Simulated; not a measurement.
We consider bcc Na, described by PBE0 (plane waves, PAW).

Run with plane-wave cutoff 460 eV, 10×10×10 k mesh, Fermi–Dirac smearing 0.05 eV, scalar-relativistic PAW data made under PBE.

Pressure at four volumes; x = ln(V/37.671 Å³). One pressure is withheld.

```tsv
V (Å³/atom)	x	P (GPa)
35.787	-0.0513	?
36.306	-0.0369	0.315
37.671	0.0000	0.015
39.555	0.0488	-0.324
```

Problem. Pass a parabola P(x) through the three rows shown, estimate the bulk modulus and its pressure derivative near zero pressure, and predict the withheld pressure.

Solution. Slopes between the rows: (0.015 − (0.315))/(0.0000 − (-0.0369)) = -8.13 and (-0.324 − (0.015))/(0.0488 − (0.0000)) = -6.95 GPa. Their difference over the span 0.0857 is c = 1.18/0.0857 = 13.8 GPa, so P(x) = 0.315 + (-8.13)(x − (-0.0369)) + 13.8 (x − (-0.0369))(x − (0.0000)). At the middle row B = −dP/dx = −[-8.13 + 13.8 × 0.0369] = 7.6 GPa, and B′ = dB/dP = 2c/B = 3.6. At x = -0.0513 the parabola gives 0.442 GPa; the run gives 0.444 GPa. The Birch–Murnaghan fit to the energies at all volumes has B0 = 7.6 GPa and B′ = 3.6.

Measured, for comparison: bulk modulus 7.9 GPa (0 K value with the zero-point phonon effect removed, sources range from 7.6 to 7.9; as tabulated in Mejia-Rodriguez and Trickey (2018), arXiv:1807.09216). Computed less measured: bulk modulus -3.8 % (+0.0 % to -3.8 % over the range).

The program is a code for electronic structure.
